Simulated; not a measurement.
# wB97M-V/aug-cc-pVTZ run of AlCl (aluminium monochloride)

What is the energy change on altering one bond length of AlCl (aluminium monochloride) at wB97M-V/aug-cc-pVTZ? 

The calculation is run with an electronic-structure code.

34 further runs of the same task are left out: 34 set aside as unsound or not needed.

**What is known from experiment.**

For the free AlCl molecule, ultraviolet absorption in laser-ablated gas cooled by helium puts the A¹Π(v′=0) ← X¹Σ⁺(v=0) Q branch of Al³⁵Cl, a peak of overlapping lines, at 38237.4877 ± 0.0005 cm⁻¹ [1]. Laser-induced fluorescence in a cryogenic buffer-gas beam used the same Q transitions, at a nominal wavelength of 261.5 nm [2]. A Dunham fit to the absorption data, which cover only the 0–0 and 1–1 bands, gives a minimum-to-minimum energy Tₑ of 38253.22 ± 0.02 cm⁻¹ [1]. The Q-branch peak lies about 16 cm⁻¹ below this, chiefly because the zero-point energy is smaller in the A state.

For the A state, the fit gives harmonic frequencies ωₑ of 452.54 ± 0.05 cm⁻¹ (Al³⁵Cl) and 447.19 ± 0.05 cm⁻¹ (Al³⁷Cl) [1]; anharmonicity puts the fundamentals about 11 cm⁻¹ lower. The rotational constants Bₑ are 0.24535 ± 0.00002 and 0.23958 ± 0.00002 cm⁻¹, respectively [1]. The equilibrium bond length is reported as 2.1220 Å [1], but Bₑ implies a bond about 0.002 Å longer, so the third decimal is doubtful.

For the a³Π₁ state, two experimental Tₑ values quoted from earlier work are 24593.84 and 24855.46 cm⁻¹ [1]. Their difference is close to the zero-point energy of the triplet state, so the higher value may refer to its v=0 level, counted from the ground-state minimum, rather than to its own minimum. The same two experiments give a³Π₁–a³Π₀ splittings of 65.84 and 62.36 cm⁻¹, and a³Π₂–a³Π₁ splittings of 64.16 and 64.29 cm⁻¹ [1]; the spread is thus much larger for the lower interval.

Sources

[1] "Spectroscopy on the $A^1\Pi \leftarrow X^1\Sigma^+$ Transition of Buffer-Gas Cooled AlCl" (2021, arXiv:2105.01211)
[2] "Low Duty Cycle Pulsed UV Technique for Spectroscopy of Aluminum Monochloride" (2024, arXiv:2406.03483)

The runs below aren't set against these values.

### 1 The structure to begin with

The species is AlCl (2 atoms), meant as a singlet with charge 0. SMILES: `[Al][Cl]`. Geometry: the measured bond length.

Bond lengths: Al1–Cl2 2.130 Å.

### 2 A single-point energy at wB97M-V/aug-cc-pVTZ

job.yaml reads:

```yaml
crystal:
  periodic: [false, false, false]
  atoms:
    - {symbol: Al, position_ang: [0.000000, 0.000000, 0.000000]}
    - {symbol: Cl, position_ang: [0.000000, 0.000000, 2.130113]}
basis:
  gaussian: {orbitals: aug-cc-pVTZ}
hamiltonian: {xc: {name: wB97M-V}}
accuracy: high
output: {orbitals: {seedname: orbitals}}
```

The run is started by

```console
$ dft run job.yaml --threads 1 --pin off --max-ram 3480MiB --events-out events.jsonl --progress --plain --runs-dir runs
```

Log:

```text
Warning: RAYON_NUM_THREADS=1 ignored (pool sized by the plan → 1); use --threads N
Functional definition: wB97M-V
  name "wB97M-V"
  parameter omega = 0.3/bohr
  parameter cx = 0.15
  parameter cx01 = 1.007
  parameter cx10 = 0.259
  parameter css00 = 0.443
  parameter css04 = -1.437
  parameter css10 = -4.535
  parameter css20 = -3.390
  parameter css43 = 4.278
  parameter cos00 = 1.000
  parameter cos10 = 1.358
  parameter cos20 = 2.924
  parameter cos21 = -8.812
  parameter cos60 = -1.390
  parameter cos61 = 9.142
  parameter b = 6.0
  parameter c = 0.01
  gx(w, u) = 1 - cx + cx01*u + cx10*w
  gss(w, u) = css00 + css04*u^4 + css10*w + css20*w^2 + css43*w^4*u^3
  gos(w, u) = cos00 + cos10*w + (cos20 + cos21*u)*w^2 + (cos60 + cos61*u)*w^6
  exchange = spin_sum(e_x_unif_sr(omega)*gx(b97_w, b97_u_x)) + cx*exact_x_sr(omega) + exact_x_lr(omega)
  correlation = spin_sum(e_c_pw_mod_same_spin*gss(b97_w, b97_u_same))
      + integral(e_c_pw_mod_opposite_spin*gos(b97_w_opposite, b97_u_opposite)) + vv10(b, c)
1311 factors; integrals over basis functions are off by at most 4.0e-9 eV
417 factors; integrals over basis functions are off by at most 2.4e-9 eV
mean field evaluation 1: about -19120.1281 eV, gradient 1.6e1 eV
mean field evaluation 2: about -19120.6081 eV, gradient 1.3e1 eV
mean field evaluation 4: about -19120.9747 eV, gradient 8.8e-1 eV
mean field evaluation 8: about -19120.9813 eV, gradient 1.4e-2 eV
mean field evaluation 16: about -19120.9813 eV, gradient 3.8e-6 eV
mean field -19120.98129543 eV, -702.6831019403 hartree, gradient 6.9e-8 eV, S^2 0.000000; 0 other end points of the search recorded, 0 dependent functions left out
reference -19120.98129969 eV, -702.6831020971 hartree; 15, 15 occupied and 85, 85 virtual orbitals, 1311 factors
Total energy: -19120.98129969 eV, -702.6831020971 hartree
```

It took 18 s on 1 thread of AMD EPYC 7R13 (Zen 3), shared host; peak memory 0.42 GiB.

### 3 The distorted shape

in.yaml reads:

```yaml
crystal:
  periodic: [false, false, false]
  atoms:
    - symbol: Al
      position_ang: [0.000000, 0.000000, -1.065087]
    - symbol: Cl
      position_ang: [0.000000, 0.000000, 2.130113]
basis:
  gaussian:
    orbitals: aug-cc-pVTZ
hamiltonian:
  xc: {name: wB97M-V}
accuracy: high
output: {orbitals: {seedname: orbitals}}
```

The run is started by

```console
$ dft run in.yaml --threads 1 --pin off --max-ram 3480MiB --events-out events.jsonl --progress --plain --runs-dir runs
```

Log, shortened:

```text
Warning: RAYON_NUM_THREADS=1 ignored (pool sized by the plan → 1); use --threads N
[... 2 set-up lines as earlier in the session ...]
[...]
  gx(w, u) = 1 - cx + cx01*u + cx10*w
  gss(w, u) = css00 + css04*u^4 + css10*w + css20*w^2 + css43*w^4*u^3
  gos(w, u) = cos00 + cos10*w + (cos20 + cos21*u)*w^2 + (cos60 + cos61*u)*w^6
[...]
      + integral(e_c_pw_mod_opposite_spin*gos(b97_w_opposite, b97_u_opposite)) + vv10(b, c)
1301 factors; integrals over basis functions are off by at most 3.5e-9 eV
446 factors; integrals over basis functions are off by at most 2.3e-9 eV
[...]
mean field -19119.04084342 eV, -702.6117916443 hartree, gradient 2.8e-8 eV, S^2 0.000000; 0 other end points of the search recorded, 0 dependent functions left out
reference -19119.04084770 eV, -702.6117918015 hartree; 15, 15 occupied and 85, 85 virtual orbitals, 1301 factors
Total energy: -19119.04084770 eV, -702.6117918015 hartree
```

Run time: 21 s. Hardware: 1 thread of AMD EPYC 7R13 (Zen 3), shared host; peak memory 0.42 GiB.

### 4 What came out

Level: wB97M-V/aug-cc-pVTZ.

```
                                                           quantity          value
                                          first shape: total energy  -702.68310 Eh
                                           first shape: HOMO energy       -8.95 eV
                                           first shape: LUMO energy       -0.11 eV
                                         first shape: HOMO–LUMO gap        8.84 eV
                                      distorted shape: total energy  -702.61179 Eh
                                       distorted shape: HOMO energy       -8.81 eV
                                       distorted shape: LUMO energy       -1.44 eV
                                     distorted shape: HOMO–LUMO gap        7.36 eV
energy change with the Al1–Cl2 bond stretched from 2.130 to 3.195 Å       1.940 eV
```

With the Al1–Cl2 bond stretched from 2.130 to 3.195 Å the energy rises by 1.94 eV (45 kcal/mol). The first shape isn't relaxed at this level, so the change isn't measured from a minimum.
